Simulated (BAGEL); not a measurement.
**CHFO (formyl fluoride) at HF/3-21G (density fitting with cc-pvqz-jkfit)**

Aim: the vertical singlet–triplet gap of CHFO (formyl fluoride) at HF/3-21G (density fitting with cc-pvqz-jkfit), from 2 runs. 

The calculation is run with BAGEL 1.2.2.

8 further runs of the same task are left out: 8 set aside as unsound or not needed.

**The experiment to reproduce.**

From NIST CCCBDB, for the gas: dipole moment 2.02 D.

The results are compared with them further down.

### Step 1. The system as given

The species is CHFO (4 atoms), meant as a singlet with charge 0. As SMILES, `O=CF`. The shape is that of a PBE0-D4/def2-TZVP optimisation.

Bond lengths: O1–C2 1.174 Å, C2–F3 1.336 Å, C2–H4 1.097 Å. Angles: O1–C2–F3 122.9°, O1–C2–H4 127.8°, F3–C2–H4 109.3°.

### Step 2. The energy at HF/3-21G (density fitting with cc-pvqz-jkfit)

File calc.json:

```json
{ "bagel" : [

{
  "title" : "molecule",
  "basis" : "3-21g",
  "df_basis" : "cc-pvqz-jkfit",
  "angstrom" : true,
  "geometry" : [
    { "atom" : "O", "xyz" : [   -0.889340,    0.201180,    0.827740 ] },
    { "atom" : "C", "xyz" : [   -0.046400,    0.067520,    0.021620 ] },
    { "atom" : "F", "xyz" : [    0.585200,   -1.091810,   -0.181820 ] },
    { "atom" : "H", "xyz" : [    0.350540,    0.823120,   -0.667550 ] }
  ]
},
{
  "title" : "hf"
},
{
  "title" : "print",
  "file" : "orbitals.molden",
  "orbitals" : true
}

]}
```

Run with:

```bash
$ BAGEL_NUM_THREADS=1 BAGEL calc.json > calc.out
```

The log of the run:

```text
* using 1 threads per process

  ===============================================================
  ===============================================================

  *** Geometry ***

  { "atom" : "O", "xyz" : [     -1.680609,      0.380175,      1.564202 ] },
  { "atom" : "C", "xyz" : [     -0.087683,      0.127594,      0.040856 ] },
  { "atom" : "F", "xyz" : [      1.105868,     -2.063222,     -0.343590 ] },
  { "atom" : "H", "xyz" : [      0.662425,      1.555471,     -1.261487 ] },

  Number of auxiliary basis functions:      369

  Since a DF basis is specified, we compute 2- and 3-index integrals:
    o Being stored without compression. Storage requirement is 0.002 GB

  Number of basis functions:       29
  Number of electrons      :       24

    * METHOD: MOLECULE                             0.08

  *** RHF ***

  === Nuclear Repulsion ===
    67.6655037812

      * DIIS with orbital gradients will be used.

  === RHF iteration (3-21g) ===
      0       -211.41050481          0.04994608           0.01
      1       -211.49590471          0.03752340           0.01
      2       -211.56786716          0.00366568           0.01
      3       -211.56921477          0.00208599           0.01
      4       -211.56968520          0.00058461           0.01
      5       -211.56978844          0.00012148           0.01
      6       -211.56979167          0.00002315           0.01
      7       -211.56979174          0.00000559           0.01
      8       -211.56979175          0.00000280           0.01
      9       -211.56979175          0.00000080           0.01
     10       -211.56979175          0.00000026           0.01
     11       -211.56979175          0.00000010           0.01
     12       -211.56979175          0.00000005           0.01
     13       -211.56979175          0.00000003           0.01
     14       -211.56979175          0.00000001           0.01
    * SCF iteration converged.

    * Permanent dipole moment:
           (   -0.449601,    -0.536724,     0.659908) a.u.

    * METHOD: HF                                   0.16

    * METHOD: PRINT                                0.00

  ===============================================================
```

Run time: 0.36 s. Hardware: 1 thread of Arm Neoverse V1, shared host.

### Step 3. The triplet at the same level

File hf.json:

```json
{ "bagel" : [

{
  "title" : "molecule",
  "basis" : "3-21g",
  "df_basis" : "cc-pvqz-jkfit",
  "angstrom" : true,
  "geometry" : [
    { "atom" : "O", "xyz" : [      -0.889340,       0.201180,       0.827740 ] },
    { "atom" : "C", "xyz" : [      -0.046400,       0.067520,       0.021620 ] },
    { "atom" : "F", "xyz" : [       0.585200,      -1.091810,      -0.181820 ] },
    { "atom" : "H", "xyz" : [       0.350540,       0.823120,      -0.667550 ] }
  ]
},

{ "title" : "uhf", "charge" : 0, "nopen" : 2 },

{ "title" : "print", "file" : "orbitals.molden", "orbitals" : true }

]}
```

Run with:

```bash
$ BAGEL_NUM_THREADS=1 BAGEL hf.json > hf.out
```

The log of the run:

```text
* using 1 threads per process

  ===============================================================
  ===============================================================

  *** Geometry ***

  { "atom" : "O", "xyz" : [     -1.680609,      0.380175,      1.564202 ] },
  { "atom" : "C", "xyz" : [     -0.087683,      0.127594,      0.040856 ] },
  { "atom" : "F", "xyz" : [      1.105868,     -2.063222,     -0.343590 ] },
  { "atom" : "H", "xyz" : [      0.662425,      1.555471,     -1.261487 ] },

  Number of auxiliary basis functions:      369

  Since a DF basis is specified, we compute 2- and 3-index integrals:
    o Being stored without compression. Storage requirement is 0.002 GB

  Number of basis functions:       29
  Number of electrons      :       24

    * METHOD: MOLECULE                             0.08

  *** Open-shell HF ***

  === Nuclear Repulsion ===
    67.6655037812

      * DIIS with orbital gradients will be used.

  === UHF iteration (3-21g) ===
      0       -211.27628220          0.06786442           0.01
      1       -211.37017404          0.03955026           0.01
      2       -211.39888634          0.02020880           0.01
      3       -211.40790345          0.00580683           0.01
      4       -211.41250524          0.00216722           0.01
      5       -211.41326808          0.00138355           0.01
      6       -211.41370275          0.00075676           0.01
      7       -211.41381610          0.00041301           0.01
      8       -211.41384922          0.00016254           0.01
      9       -211.41385479          0.00004651           0.01
     10       -211.41385622          0.00002262           0.01
     11       -211.41385667          0.00001198           0.01
     12       -211.41385679          0.00000615           0.01
     13       -211.41385680          0.00000245           0.01
     14       -211.41385680          0.00000140           0.01
     15       -211.41385680          0.00000100           0.01
     16       -211.41385680          0.00000063           0.01
     17       -211.41385680          0.00000037           0.01
     18       -211.41385680          0.00000018           0.01
     19       -211.41385680          0.00000011           0.01
     20       -211.41385680          0.00000007           0.01
     21       -211.41385680          0.00000003           0.01
     22       -211.41385680          0.00000001           0.01
     23       -211.41385680          0.00000001           0.01
    * SCF iteration converged.

    * S^2 (UHF) is 2.0103

    * Permanent dipole moment:
           (   -0.030948,    -0.564858,     0.245079) a.u.

    * METHOD: UHF                                  0.39

    * METHOD: PRINT                                0.00

  ===============================================================
```

Wall time 0.6 s (1 thread of Arm Neoverse V1, shared host).

### Step 4. What came out

At HF/3-21G (density fitting with cc-pvqz-jkfit):

| quantity | value |
| --- | --- |
| singlet: total energy | -211.56979 Eh |
| singlet: dipole moment | 2.45 D |
| singlet: HOMO energy | -13.60 eV |
| singlet: LUMO energy | 4.19 eV |
| singlet: HOMO–LUMO gap | 17.79 eV |
| triplet: total energy | -211.41386 Eh |
| triplet: dipole moment | 1.57 D |
| triplet: ⟨S²⟩ | 2.010 |
| vertical energy of the triplet above the singlet | 4.243 eV |

In words: At this shape the triplet lies 4.24 eV (98 kcal/mol) above the singlet. At HF/3-21G: Experiment gives 2.02 D for the dipole moment (NIST CCCBDB), so the computed value is 0.43 D (21 %) too high.
